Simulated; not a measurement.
For rock-salt SrSe, PBE (plane waves, PAW) gives:

```
Item                                    Result
------------------------------  --------------
equilibrium lattice constant a         6.295 Å
bulk modulus B0                       41.2 GPa
cohesive energy                   4.19 eV/atom
band gap at the measured cell          2.19 eV
formation enthalpy              -2.072 eV/atom
```

Question: What does r²SCAN (PAW) give for the same quantities?

Answer: 
- lattice constant a: 6.274 Å (decreases by 0.3 %)
- bulk modulus: 44.8 GPa (grows by 8.7 %)
- cohesive energy: 4.54 eV/atom (goes up by 0.35 eV/atom)
- band gap at the measured cell: 2.63 eV (rises by 0.44 eV)
- formation enthalpy: -2.380 eV/atom (moves by -0.308 eV/atom)

For comparison: lattice constant a 6.234 Å (measured, room temperature, no zero-point or thermal correction; as tabulated in Lucero et al. (2012), arXiv:1111.4515); formation enthalpy -1.999 eV/atom (measured, 298 K, copied from a table, unchecked, not corrected to a static lattice; as tabulated in the CRC Handbook).

Changes are worked out from the printed values.

Unless a cell is named, each level is at its own relaxed cell (PBE 31.18, r²SCAN 30.86 Å³/atom).

Levels without +SOC have no spin–orbit coupling; where heavier elements are present it shifts gaps, mostly down, and can invert bands. Density-functional gaps are differences of (generalised) Kohn–Sham levels.

Caveats: an element that serves as reference relaxed to a cell well above its measured volume (PBE, r²SCAN). The program's density-functional and Hartree–Fock values are scalar-relativistic unless marked +SOC, with PAW data made under PBE.
